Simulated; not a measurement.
**RPA@PBE/aug-cc-pVDZ run of [NO3]− (nitrate)**

What is the vertical ionisation energy of [NO3]− (nitrate) at RPA@PBE/aug-cc-pVDZ? 

Program for the calculation: unnamed code.

**Experimental background.**

Infrared spectroscopy of nitrate enclosed in a cationic sodium tert-butoxide cage, [Na₁₃(OtBu)₁₂]⁺, gives the antisymmetric stretch at 1401 cm⁻¹ and the out-of-plane bend at 834 cm⁻¹ [2]. With ¹⁵N these bands move down to 1369 and 815 cm⁻¹, which confirms their origin [2]. The shifts of 32 and 19 cm⁻¹ test the calculated motion of nitrogen in each mode.

Infrared spectra of UV-photolysed ices, NH₃/O₂ and a water-poor H₂O/CO₂/NH₃/O₂ mixture, show two strong nitrate bands at 1385 and 1335 cm⁻¹ once heating to 160 K has driven off the ammonia; they almost vanish in water-dominated ices [1]. In the free, trigonal planar ion the antisymmetric stretch is doubly degenerate, so the pair probably reflects a degeneracy lifted by the surroundings. A calculation on the isolated ion gives one frequency here, not two.

Raman spectroscopy of the caged ion places the symmetric stretch at 1076 cm⁻¹, unchanged by ¹⁵N [2], as expected for a mode in which nitrogen stays at rest.

All these are observed fundamentals of an ion in contact with its neighbours. Anharmonicity puts the harmonic frequencies of the stretches higher, by roughly 1 to 3%.

Sources

[1] "Origin of the 6.85 micron band near young stellar objects: The ammonium ion (NH4+) revisited" (2002, arXiv:astro-ph/0212230)
[2] "Endohedral Mixed Aggregates: Sodium Alkoxide Cages with Organic or Inorganic Central Anions and Variable Hull" (2021, doi:10.1002/chem.202100912)

This is context; the session makes no direct comparison.

### 1 The structure to begin with

[NO3]−: 4 atoms, total charge -1, spin state singlet. SMILES: `O=[N+]([O-])[O-]`. The coordinates come from a PBE0-D4/def2-TZVPD relaxation.

Bond lengths: O1–N2 1.247 Å, N2–O3 1.247 Å, N2–O4 1.247 Å. Angles: O1–N2–O3 120.0°, O1–N2–O4 120.0°, O3–N2–O4 120.0°.

### 2 The energy at RPA@PBE/aug-cc-pVDZ

in.yaml reads:

```yaml
crystal:
  periodic: [false, false, false]
  atoms:
    - symbol: O
      position_ang: [0.296520, 0.524040, 1.091530]
    - symbol: N
      position_ang: [0.000000, 0.000000, -0.000000]
    - symbol: O
      position_ang: [0.470440, -1.113360, -0.305120]
    - symbol: O
      position_ang: [-0.766950, 0.589330, -0.786420]
basis:
  gaussian:
    orbitals: aug-cc-pVDZ
total_charge: -1
hamiltonian:
  xc: pbe
correlation:
  method: rpa
  frozen_orbitals: {"N": 1, O: 1}
accuracy: high
```

Command:

```
$ dft run in.yaml --threads 1 --pin off --max-ram 3480MiB --events-out events.jsonl --progress --plain --runs-dir runs
```

Standard output:

```text
Warning: RAYON_NUM_THREADS=1 ignored (pool sized by the plan → 1); use --threads N
Functional definition: PBE
  name "PBE"
  parameter kappa = 0.804
  parameter beta = 0.06672455060314922
  exchange = pbe_x(kappa = kappa, mu = beta*pi^2/3)
  correlation = pbe_c(beta = beta)
1802 factors; integrals over basis functions are off by at most 2.7e-9 eV
mean field evaluation 1: about -7618.6415 eV, gradient 5.4e1 eV
mean field evaluation 2: about -7618.6418 eV, gradient 5.4e1 eV
mean field evaluation 4: about -7623.5018 eV, gradient 3.6e0 eV
mean field evaluation 8: about -7623.5231 eV, gradient 2.5e-1 eV
mean field evaluation 16: about -7623.5232 eV, gradient 2.3e-7 eV
mean field -7623.52324441 eV, -280.1593118224 hartree, gradient 4.8e-8 eV, S^2 0.000000; 1 other end points of the search recorded, 0 dependent functions left out
4 core orbitals not correlated: weight in the atoms' cores, before any rotation towards them, 1.000 or more for the frozen orbitals, at most 0.000 for the correlated occupied ones
reference -7589.92838385 eV, -278.9247234683 hartree; 12, 12 occupied and 76, 76 virtual orbitals, 1802 factors
Total energy: -7620.63487897 eV, -280.0531663504 hartree
```

Run time: 6.3 s. Hardware: 1 thread of Arm Neoverse V2, shared host; peak memory 0.31 GiB.

### 3 Doublet neutral NO3 at the same level

input.yaml reads:

```yaml
crystal:
  periodic: [false, false, false]
  atoms:
    - symbol: O
      position_ang: [0.296520, 0.524040, 1.091530]
    - symbol: N
      position_ang: [0.000000, 0.000000, -0.000000]
    - symbol: O
      position_ang: [0.470440, -1.113360, -0.305120]
    - symbol: O
      position_ang: [-0.766950, 0.589330, -0.786420]
basis:
  gaussian:
    orbitals: aug-cc-pVDZ
correlation:
  method: rpa
  frozen_orbitals: {"N": 1, O: 1}
accuracy: high
magnetization:
  spin_polarized: true
  initial_magnetization: 1
hamiltonian:
  xc: pbe
```

Command:

```
$ dft run input.yaml --threads 1 --pin off --max-ram 3480MiB --events-out events.jsonl --progress --plain --runs-dir runs
```

Standard output, cut to the lines that bear on the results:

```text
Warning: RAYON_NUM_THREADS=1 ignored (pool sized by the plan → 1); use --threads N
[... 2 set-up lines as earlier in the session ...]
[...]
1800 factors; integrals over basis functions are off by at most 2.7e-9 eV
[...]
mean field -7620.16255652 eV, -280.0358088205 hartree, gradient 1.2e-8 eV, S^2 0.752527; 4 other end points of the search recorded, 0 dependent functions left out
4 core orbitals not correlated: weight in the atoms' cores, before any rotation towards them, 1.000 or more for the frozen orbitals, at most 0.000 for the correlated occupied ones
reference -7585.28196244 eV, -278.7539706310 hartree; 12, 11 occupied and 76, 77 virtual orbitals, 1800 factors
Total energy: -7617.07705260 eV, -279.9224186429 hartree
```

Wall time 19 s (1 thread of Arm Neoverse V2, shared host); peak memory 0.34 GiB.

### 4 Results

Level: RPA@PBE/aug-cc-pVDZ, 4 core orbitals frozen.

```
                                              quantity          value
                          singlet [NO3]−: total energy  -280.05317 Eh
      singlet [NO3]−: RPA correlation energy (valence)    -1128.4 mEh
                     doublet neutral NO3: total energy  -279.92242 Eh
 doublet neutral NO3: RPA correlation energy (valence)    -1168.4 mEh
doublet neutral NO3: ⟨S²⟩ of the reference determinant          0.753
   vertical detachment energy (to the doublet neutral)       3.558 eV
```

What this shows: The vertical ionisation energy comes to 3.56 eV (343 kJ/mol).
